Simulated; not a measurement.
**C₃H₅F₂ radical: a spread of methods and bases**

Aim: run C₃H₅F₂ radical under a spread of inputs, and see what each costs and gives.

The runs use an electronic-structure code, Gaussian basis; the settings change from run to run.

### 1 The relaxed structure

The structure was relaxed beforehand with PBE0-D4 in a triple-zeta def2 set.

SMILES `[CH2]CC(F)F`, 10 atoms, charge 0, spin multiplicity 2.

Atoms are counted from 1 here; the program's logs count them from 0.

Bond lengths: C1–C2 1.480 Å, C1–H6 1.081 Å, C1–H7 1.082 Å, C2–C3 1.508 Å, C2–H8 1.102 Å, C2–H9 1.093 Å, C3–F4 1.360 Å, C3–F5 1.359 Å, C3–H10 1.095 Å. Angles: C2–C1–H6 120.7°, C2–C1–H7 120.3°, H6–C1–H7 118.5°, C1–C2–C3 113.0°, C1–C2–H8 111.5°, C1–C2–H9 111.4°, C3–C2–H8 106.2°, C3–C2–H9 107.9°, H8–C2–H9 106.5°, C2–C3–F4 110.3°, C2–C3–F5 110.0°, C2–C3–H10 113.6°, F4–C3–F5 107.1°, F4–C3–H10 107.6°, F5–C3–H10 108.0°.

Geometry (Å):

```
atom    x (Å)    y (Å)    z (Å)
  C1  -1.2947   0.5747  -0.0458
  C2  -0.0045   0.1781   0.5614
  C3   0.9436  -0.4506  -0.4288
  F4   0.4002  -1.5838  -0.9479
  F5   2.0957  -0.8099   0.1954
  H6  -1.8414   1.4285   0.3295
  H7  -1.7748  -0.0657  -0.7740
  H8  -0.1469  -0.5627   1.3644
  H9   0.5029   1.0340   1.0144
 H10   1.2032   0.2062  -1.2655
```

### 2 BLYP/def2-SVP

Options: charge -1, multiplicity 1, D3(BJ) with three-body dispersion.

Input file in.yaml:

```yaml
crystal:
  periodic: [false, false, false]
  atoms:
    - {symbol: C, position_ang: [-1.294743, 0.574663, -0.045762]}
    - {symbol: C, position_ang: [-0.004522, 0.178107, 0.561395]}
    - {symbol: C, position_ang: [0.943585, -0.450573, -0.428792]}
    - {symbol: F, position_ang: [0.400223, -1.583815, -0.947926]}
    - {symbol: F, position_ang: [2.095679, -0.809918, 0.195360]}
    - {symbol: H, position_ang: [-1.841357, 1.428540, 0.329547]}
    - {symbol: H, position_ang: [-1.774806, -0.065747, -0.774041]}
    - {symbol: H, position_ang: [-0.146920, -0.562658, 1.364401]}
    - {symbol: H, position_ang: [0.502873, 1.034043, 1.014374]}
    - {symbol: H, position_ang: [1.203189, 0.206155, -1.265457]}
basis:
  gaussian: {orbitals: def2-SVP}
total_charge: -1
hamiltonian: {xc: {name: BLYP}, dispersion: d3bjatm}
```

On the command line:

```console
$ dft run in.yaml --threads 4 --pin off --events-out ev --progress --plain --max-ram 10444MiB
```

Log:

```text
Functional definition: BLYP
  name "BLYP"
  cite "Becke, Phys. Rev. A 38, 3098 (1988) doi:10.1103/PhysRevA.38.3098"
  cite "Lee, Yang & Parr, Phys. Rev. B 37, 785 (1988) doi:10.1103/PhysRevB.37.785"
  parameter beta = 0.0042
  parameter a = 0.04918
  parameter b = 0.132
  parameter c = 0.2533
  parameter d = 0.349
  exchange = b88_x(beta = beta)
  correlation = lyp_c(a = a, b = b, c = c, d = d)
1060 factors; their error is unknown
mean field evaluation 1: about -8604.6232 eV, gradient 6.2e1 eV
mean field evaluation 2: about -8542.5790 eV, gradient 1.4e2 eV
mean field evaluation 4: about -8614.4990 eV, gradient 1.5e1 eV
mean field evaluation 8: about -8614.9391 eV, gradient 1.4e-1 eV
mean field evaluation 16: about -8614.8658 eV, gradient 4.7e-4 eV
mean field -8614.86584794 eV, -316.5904805460 hartree, gradient 1.3e-5 eV, S^2 0.000000; 0 other end points of the search recorded, 0 dependent functions left out
reference -8614.86615419 eV, -316.5904918005 hartree; 21, 21 occupied and 74, 74 virtual orbitals, 1060 factors
Total energy: -8615.19586992 eV, -316.6026086299 hartree
```

Wall time 0.6 s (4 threads of AMD EPYC 7B13, shared host).

### 3 revPBE/cc-pVTZ

Options: charge +1, multiplicity 1, D3(BJ) with three-body dispersion, relativity set to scalar, the search for lower states set to off.

in.yaml, as its differences from that of step 2:

```diff
@@ -14,4 +14,6 @@
 basis:
-  gaussian: {orbitals: def2-SVP}
-total_charge: -1
-hamiltonian: {xc: {name: BLYP}, dispersion: d3bjatm}
+  gaussian: {orbitals: cc-pVTZ}
+total_charge: 1
+hamiltonian: {xc: {name: revPBE}, dispersion: d3bjatm, pseudopotentials: {relativity: scalar}}
+scf: {lower_state_search: off}
+output: {forces: true}
```

The command is unchanged.

Log:

```text
Functional definition: revPBE
  name "revPBE"
  cite "Zhang & Yang, Phys. Rev. Lett. 80, 890 (1998) doi:10.1103/PhysRevLett.80.890"
  cite "Perdew, Burke & Ernzerhof, Phys. Rev. Lett. 77, 3865 (1996) doi:10.1103/PhysRevLett.77.3865"
  parameter kappa = 1.245
  parameter beta = 0.06672455060314922
  exchange = pbe_x(kappa = kappa, mu = beta*pi^2/3)
  correlation = pbe_c(beta = beta)
these checks for a lower state are left out or cut short: stability, starts, cluster_reference, orbital_swaps, neighbouring_geometries, increment
1084 factors; their error is unknown
mean field evaluation 1: about -8610.2783 eV, gradient 8.0e1 eV
mean field evaluation 2: about -8558.4564 eV, gradient 1.6e2 eV
mean field evaluation 4: about -8621.5054 eV, gradient 1.1e1 eV
mean field evaluation 8: about -8621.8851 eV, gradient 2.0e-1 eV
mean field evaluation 16: about -8621.8379 eV, gradient 4.2e-3 eV
mean field -8621.83787009 eV, -316.8466976343 hartree, gradient 2.9e-6 eV, S^2 0.000000; 0 other end points of the search recorded, 0 dependent functions left out
the calculation of the forces begins
reference -8621.83790798 eV, -316.8466990265 hartree; 20, 20 occupied and 200, 200 virtual orbitals, 1084 factors
Total energy: -8622.26254487 eV, -316.8623041444 hartree
Relativity: scalar
Atom 0 at    -1.294743     0.574663    -0.045762 Å, force     1.309554    -1.273631     1.861988 eV/Å
Atom 1 at    -0.004522     0.178107     0.561395 Å, force    -1.486526     2.178224    -0.824831 eV/Å
Atom 2 at     0.943585    -0.450573    -0.428792 Å, force     1.507630    -1.715360    -1.235090 eV/Å
Atom 3 at     0.400223    -1.583815    -0.947926 Å, force    -0.512886    -0.144506    -0.186964 eV/Å
Atom 4 at     2.095679    -0.809918     0.195360 Å, force    -0.089285     0.370189     0.337107 eV/Å
Atom 5 at    -1.841357     1.428540     0.329547 Å, force    -0.121002     0.603040    -0.054559 eV/Å
Atom 6 at    -1.774806    -0.065747    -0.774041 Å, force    -0.111718    -0.199462    -0.544796 eV/Å
Atom 7 at    -0.146920    -0.562658     1.364401 Å, force    -0.379362    -0.441339     0.212663 eV/Å
Atom 8 at     0.502873     1.034043     1.014374 Å, force    -0.140943     0.279879     0.478719 eV/Å
Atom 9 at     1.203189     0.206155    -1.265457 Å, force     0.024537     0.342966    -0.044237 eV/Å
Dipole moment:    -1.186224     1.000247     0.248747 e Å
Checks for a lower state left out: stability, starts, cluster_reference, orbital_swaps, neighbouring_geometries, increment
```

It took 1.6 s on 4 threads of AMD EPYC 7B13, shared host; peak memory 0.25 GiB.

Largest force 2.763 eV/Å.

### 4 wB97M-V/def2-TZVP

in.yaml, as its differences from that of step 3:

```diff
@@ -14,6 +14,4 @@
 basis:
-  gaussian: {orbitals: cc-pVTZ}
-total_charge: 1
-hamiltonian: {xc: {name: revPBE}, dispersion: d3bjatm, pseudopotentials: {relativity: scalar}}
-scf: {lower_state_search: off}
-output: {forces: true}
+  gaussian: {orbitals: def2-TZVP}
+magnetization: {spin_polarized: true, initial_magnetization: 1}
+hamiltonian: {xc: {name: wB97M-V}}
```

Launched as before.

Log:

```text
Functional definition: wB97M-V
  name "wB97M-V"
  cite "Mardirossian & Head-Gordon, J. Chem. Phys. 144, 214110 (2016) doi:10.1063/1.4952647"
  cite "Becke, J. Chem. Phys. 107, 8554 (1997) doi:10.1063/1.475007"
  cite "Vydrov & Van Voorhis, J. Chem. Phys. 133, 244103 (2010) doi:10.1063/1.3521275"
  # Of w^i u^j: cxij and so on, Table III.
  parameter omega = 0.3/bohr
  parameter cx = 0.15
  parameter cx01 = 1.007
  parameter cx10 = 0.259
  parameter css00 = 0.443
  parameter css04 = -1.437
  parameter css10 = -4.535
  parameter css20 = -3.390
  parameter css43 = 4.278
  parameter cos00 = 1.000
  parameter cos10 = 1.358
  parameter cos20 = 2.924
  parameter cos21 = -8.812
  parameter cos60 = -1.390
  parameter cos61 = 9.142
  parameter b = 6.0
  parameter c = 0.01
  gx(w, u) = 1 - cx + cx01*u + cx10*w
  gss(w, u) = css00 + css04*u^4 + css10*w + css20*w^2 + css43*w^4*u^3
  gos(w, u) = cos00 + cos10*w + (cos20 + cos21*u)*w^2 + (cos60 + cos61*u)*w^6
  exchange = spin_sum(e_x_unif_sr(omega)*gx(b97_w, b97_u_x)) + cx*exact_x_sr(omega) + exact_x_lr(omega)
  correlation = spin_sum(e_c_pw_mod_same_spin*gss(b97_w, b97_u_same))
      + integral(e_c_pw_mod_opposite_spin*gos(b97_w_opposite, b97_u_opposite)) + vv10(b, c)
1072 factors; their error is unknown
276 factors; integrals over basis functions are off by at most 9.2e-6 eV
mean field evaluation 1: about -8621.8892 eV, gradient 3.0e1 eV
mean field evaluation 2: about -8623.4193 eV, gradient 2.5e1 eV
mean field evaluation 4: about -8625.3097 eV, gradient 1.4e0 eV
mean field evaluation 8: about -8625.3116 eV, gradient 3.9e-1 eV
mean field evaluation 16: about -8625.3122 eV, gradient 4.6e-4 eV
mean field -8625.31217696 eV, -316.9743760566 hartree, gradient 3.0e-5 eV, S^2 0.753443; 0 other end points of the search recorded, 0 dependent functions left out
reference -8625.31221642 eV, -316.9743775067 hartree; 21, 20 occupied and 164, 165 virtual orbitals, 1072 factors
Total energy: -8625.31221642 eV, -316.9743775067 hartree
```

Run time: 6.5 s. Hardware: 4 threads of AMD EPYC 7B13, shared host; peak memory 0.7 GiB.

⟨S²⟩ 0.753.

### 5 PBE-QIDH/def2-mTZVPP

Set apart from the defaults: charge -1, multiplicity 1.

in.yaml, as its differences from that of step 4:

```diff
@@ -14,4 +14,5 @@
 basis:
-  gaussian: {orbitals: def2-TZVP}
-magnetization: {spin_polarized: true, initial_magnetization: 1}
-hamiltonian: {xc: {name: wB97M-V}}
+  gaussian: {orbitals: def2-mTZVPP}
+total_charge: -1
+hamiltonian: {xc: {name: PBE-QIDH}}
+output: {forces: true}
```

Launched as before.

Log:

```text
Functional definition: PBE-QIDH
  name "PBE-QIDH"
  cite "Brémond, Sancho-García, Pérez-Jiménez & Adamo, J. Chem. Phys. 141, 031101 (2014) doi:10.1063/1.4890314"
  cite "Perdew, Burke & Ernzerhof, Phys. Rev. Lett. 77, 3865 (1996) doi:10.1103/PhysRevLett.77.3865"
  parameter a = 3^(-1/3)
  parameter c = 1/3
  exchange = (1 - a)*pbe_x + a*exact_x
  correlation = (1 - c)*pbe_c + c*(mp2_os + mp2_ss)
1186 factors; integrals over basis functions are off by at most 9.3e-4 eV
mean field evaluation 1: about -8602.5552 eV, gradient 4.3e1 eV
mean field evaluation 2: about -8602.6145 eV, gradient 4.3e1 eV
mean field evaluation 4: about -8607.1016 eV, gradient 3.1e0 eV
mean field evaluation 8: about -8607.1334 eV, gradient 9.8e-2 eV
mean field evaluation 16: about -8607.1335 eV, gradient 4.3e-5 eV
mean field -8607.13345518 eV, -316.3063203531 hartree, gradient 5.4e-6 eV, S^2 0.000000; 0 other end points of the search recorded, 0 dependent functions left out
5 core orbitals not correlated: weight in the atoms' cores, before any rotation towards them, 1.000 or more for the frozen orbitals, at most 0.000 for the correlated occupied ones
reference -8607.13346403 eV, -316.3063206786 hartree; 16, 16 occupied and 109, 109 virtual orbitals, 1186 factors
second order -26.73405637 eV of doubles, -0.00000000 eV of singles
the calculation of the forces begins
Total energy: -8616.04481615 eV, -316.6338068287 hartree
Atom 0 at    -1.294743     0.574663    -0.045762 Å, force    -0.178183     0.713052    -0.884146 eV/Å
Atom 1 at    -0.004522     0.178107     0.561395 Å, force    -0.732907    -0.363612    -0.051648 eV/Å
Atom 2 at     0.943585    -0.450573    -0.428792 Å, force    -1.074995     1.300779     0.316511 eV/Å
Atom 3 at     0.400223    -1.583815    -0.947926 Å, force     0.205988    -0.373141    -0.115291 eV/Å
Atom 4 at     2.095679    -0.809918     0.195360 Å, force     0.997727    -0.613623     0.168608 eV/Å
Atom 5 at    -1.841357     1.428540     0.329547 Å, force     0.104692    -0.078419    -0.019356 eV/Å
Atom 6 at    -1.774806    -0.065747    -0.774041 Å, force    -0.030976    -0.074794     0.295645 eV/Å
Atom 7 at    -0.146920    -0.562658     1.364401 Å, force     0.686877    -0.325802     0.231337 eV/Å
Atom 8 at     0.502873     1.034043     1.014374 Å, force     0.149395    -0.052519    -0.097137 eV/Å
Atom 9 at     1.203189     0.206155    -1.265457 Å, force    -0.127617    -0.131922     0.155478 eV/Å
Dipole moment:     1.146172    -0.469142    -0.025840 e Å
```

Wall time 4.1 s (4 threads of AMD EPYC 7B13, shared host); peak memory 0.49 GiB.

Largest force 1.717 eV/Å.

### 6 CAM-B3LYP/cc-pVTZ-DK

Options: atoms shaken by 0.03 Å.

Input file in.yaml:

```yaml
crystal:
  periodic: [false, false, false]
  atoms:
    - {symbol: C, position_ang: [-1.306812, 0.572450, -0.044327]}
    - {symbol: C, position_ang: [0.047720, 0.201620, 0.591453]}
    - {symbol: C, position_ang: [0.979914, -0.466037, -0.378524]}
    - {symbol: F, position_ang: [0.433968, -1.591045, -0.866166]}
    - {symbol: F, position_ang: [2.083554, -0.791668, 0.185768]}
    - {symbol: H, position_ang: [-1.855064, 1.430614, 0.364362]}
    - {symbol: H, position_ang: [-1.758655, -0.057006, -0.760751]}
    - {symbol: H, position_ang: [-0.122893, -0.499143, 1.393617]}
    - {symbol: H, position_ang: [0.551566, 1.007448, 1.019610]}
    - {symbol: H, position_ang: [1.228818, 0.244577, -1.197124]}
basis:
  gaussian: {orbitals: cc-pVTZ-DK}
magnetization: {spin_polarized: true, initial_magnetization: 1}
hamiltonian: {xc: {name: CAM-B3LYP}}
output: {forces: true}
```

The command is unchanged.

Log:

```text
Functional definition: CAM-B3LYP
  name "CAM-B3LYP"
  cite "Yanai, Tew & Handy, Chem. Phys. Lett. 393, 51 (2004) doi:10.1016/j.cplett.2004.06.011"
  cite "Iikura, Tsuneda, Yanai & Hirao, J. Chem. Phys. 115, 3540 (2001) doi:10.1063/1.1383587"
  cite "Becke, Phys. Rev. A 38, 3098 (1988) doi:10.1103/PhysRevA.38.3098"
  cite "Lee, Yang & Parr, Phys. Rev. B 37, 785 (1988) doi:10.1103/PhysRevB.37.785"
  cite "Vosko, Wilk & Nusair, Can. J. Phys. 58, 1200 (1980) doi:10.1139/p80-159"
  parameter alpha = 0.19
  parameter beta = 0.46
  parameter omega = 0.33/bohr
  parameter ac = 0.81
  # Exact exchange under (alpha + beta erf(omega r))/r, Becke's under what is left of 1/r.
  exchange = (1 - alpha - beta)*b88_x + beta*b88_x_sr(omega) + alpha*exact_x + beta*exact_x_lr(omega)
  correlation = (1 - ac)*vwn5_c + ac*lyp_c
1087 factors; their error is unknown
276 factors; integrals over basis functions are off by at most 1.2e-5 eV
mean field evaluation 1: about -8626.9056 eV, gradient 3.2e1 eV
mean field evaluation 2: about -8628.0670 eV, gradient 2.8e1 eV
mean field evaluation 4: about -8630.7490 eV, gradient 1.6e0 eV
mean field evaluation 8: about -8630.7571 eV, gradient 1.2e-1 eV
mean field evaluation 16: about -8630.7367 eV, gradient 3.8e-4 eV
mean field -8630.73668876 eV, -317.1737231884 hartree, gradient 3.6e-5 eV, S^2 0.754104; 0 other end points of the search recorded, 0 dependent functions left out
the calculation of the forces begins
reference -8630.73679625 eV, -317.1737271387 hartree; 21, 20 occupied and 199, 200 virtual orbitals, 1087 factors
Total energy: -8630.73679625 eV, -317.1737271387 hartree
Relativity: scalar
Atom 0 at    -1.306812     0.572450    -0.044327 Å, force     1.516485     0.976742     1.579099 eV/Å
Atom 1 at     0.047720     0.201620     0.591453 Å, force    -2.226856    -1.065696    -1.357290 eV/Å
Atom 2 at     0.979914    -0.466037    -0.378524 Å, force    -2.066068     2.303631    -1.564843 eV/Å
Atom 3 at     0.433968    -1.591045    -0.866166 Å, force    -0.523840    -0.647042    -0.580784 eV/Å
Atom 4 at     2.083554    -0.791668     0.185768 Å, force     3.187671    -1.001682     1.833807 eV/Å
Atom 5 at    -1.855064     1.430614     0.364362 Å, force     0.232119    -0.531430    -0.319202 eV/Å
Atom 6 at    -1.758655    -0.057006    -0.760751 Å, force    -0.340527    -0.537501    -0.567440 eV/Å
Atom 7 at    -0.122893    -0.499143     1.393617 Å, force    -0.102924    -0.467606     0.453806 eV/Å
Atom 8 at     0.551566     1.007448     1.019610 Å, force     0.653185     1.581730     0.560826 eV/Å
Atom 9 at     1.228818     0.244577    -1.197124 Å, force    -0.329246    -0.611146    -0.037979 eV/Å
Dipole moment:    -0.130351     0.338694     0.086966 e Å
```

Run time: 4.3 s. Hardware: 4 threads of AMD EPYC 7B13, shared host; peak memory 0.72 GiB.

Largest force 3.811 eV/Å, dipole 1.79 D, ⟨S²⟩ 0.754.

### 7 wB97X/def2-TZVP

Set apart from the defaults: restricted open-shell orbitals, coordinates scaled by 1.25, a grid of angular degree 11.

Input file in.yaml:

```yaml
crystal:
  periodic: [false, false, false]
  atoms:
    - {symbol: C, position_ang: [-1.618429, 0.718329, -0.057202]}
    - {symbol: C, position_ang: [-0.005653, 0.222634, 0.701743]}
    - {symbol: C, position_ang: [1.179481, -0.563216, -0.535990]}
    - {symbol: F, position_ang: [0.500279, -1.979769, -1.184907]}
    - {symbol: F, position_ang: [2.619599, -1.012397, 0.244200]}
    - {symbol: H, position_ang: [-2.301697, 1.785675, 0.411934]}
    - {symbol: H, position_ang: [-2.218508, -0.082183, -0.967552]}
    - {symbol: H, position_ang: [-0.183650, -0.703323, 1.705502]}
    - {symbol: H, position_ang: [0.628592, 1.292554, 1.267968]}
    - {symbol: H, position_ang: [1.503987, 0.257694, -1.581821]}
basis:
  gaussian: {orbitals: def2-TZVP, final_grid: {core_spheres: 5, valence_spheres: 4, degree: 11}}
magnetization: {spin_polarized: false, initial_magnetization: 1}
hamiltonian: {xc: {name: wB97X}}
output: {forces: true}
```

The command is unchanged.

Log:

```text
Functional definition: wB97X
  name "wB97X"
  cite "Chai & Head-Gordon, J. Chem. Phys. 128, 084106 (2008) doi:10.1063/1.2834918"
  cite "Becke, J. Chem. Phys. 107, 8554 (1997) doi:10.1063/1.475007"
  parameter omega = 0.3/bohr
  parameter cx = 0.157706
  parameter cx1 = 0.726479
  parameter cx2 = 1.04760
  parameter cx3 = -5.70635
  parameter cx4 = 13.2794
  parameter css1 = -4.33879
  parameter css2 = 18.2308
  parameter css3 = -31.7430
  parameter css4 = 17.2901
  parameter cos1 = 2.37031
  parameter cos2 = -11.3995
  parameter cos3 = 6.58405
  parameter cos4 = -3.78132
  # The coefficients of nought are those of the uniform gas.
  exchange = spin_sum(e_x_unif_sr(omega)*poly(b97_u_x, 1 - cx, cx1, cx2, cx3, cx4)) + cx*exact_x_sr(omega)
      + exact_x_lr(omega)
  correlation = spin_sum(e_c_pw_same_spin*poly(b97_u_same, 1, css1, css2, css3, css4))
      + integral(e_c_pw_opposite_spin*poly(b97_u_opposite, 1, cos1, cos2, cos3, cos4))
1072 factors; their error is unknown
276 factors; integrals over basis functions are off by at most 1.6e-5 eV
mean field evaluation 1: about -8611.8083 eV, gradient 4.9e1 eV
mean field evaluation 2: about -8606.4673 eV, gradient 8.3e1 eV
mean field evaluation 4: about -8616.6320 eV, gradient 2.6e0 eV
mean field evaluation 8: about -8616.6678 eV, gradient 1.2e-1 eV
mean field evaluation 16: about -8616.6640 eV, gradient 8.5e-4 eV
mean field -8616.66396213 eV, -316.6565600238 hartree, gradient 7.1e-5 eV, S^2 0.750000; 0 other end points of the search recorded, 0 dependent functions left out
the calculation of the forces begins
reference -8616.66394097 eV, -316.6565592460 hartree; 21, 20 occupied and 164, 165 virtual orbitals, 1072 factors
Total energy: -8616.66394097 eV, -316.6565592460 hartree
Atom 0 at    -1.618429     0.718329    -0.057202 Å, force    -0.156903    -0.471774    -0.017457 eV/Å
Atom 1 at    -0.005653     0.222634     0.701743 Å, force     0.143681    -0.397593     1.104015 eV/Å
Atom 2 at     1.179481    -0.563216    -0.535990 Å, force     0.235179    -0.463730    -0.355808 eV/Å
Atom 3 at     0.500279    -1.979769    -1.184907 Å, force     2.327817     4.783609     2.283166 eV/Å
Atom 4 at     2.619599    -1.012397     0.244200 Å, force    -4.981875     1.442125    -2.590541 eV/Å
Atom 5 at    -2.301697     1.785675     0.411934 Å, force     2.607254    -3.837378    -1.508673 eV/Å
Atom 6 at    -2.218508    -0.082183    -0.967552 Å, force     2.282776     2.759169     3.351393 eV/Å
Atom 7 at    -0.183650    -0.703323     1.705502 Å, force     0.554725     3.090194    -3.616744 eV/Å
Atom 8 at     0.628592     1.292554     1.267968 Å, force    -2.088164    -3.670980    -2.220258 eV/Å
Atom 9 at     1.503987     0.257694    -1.581821 Å, force    -0.924490    -3.233642     3.570906 eV/Å
Dipole moment:    -0.450735     0.734263     0.084224 e Å
```

Run time: 2.7 s. Hardware: 4 threads of AMD EPYC 7B13, shared host; peak memory 0.56 GiB.

Largest force 5.797 eV/Å, dipole 4.16 D.

[end of part 1 of 2]
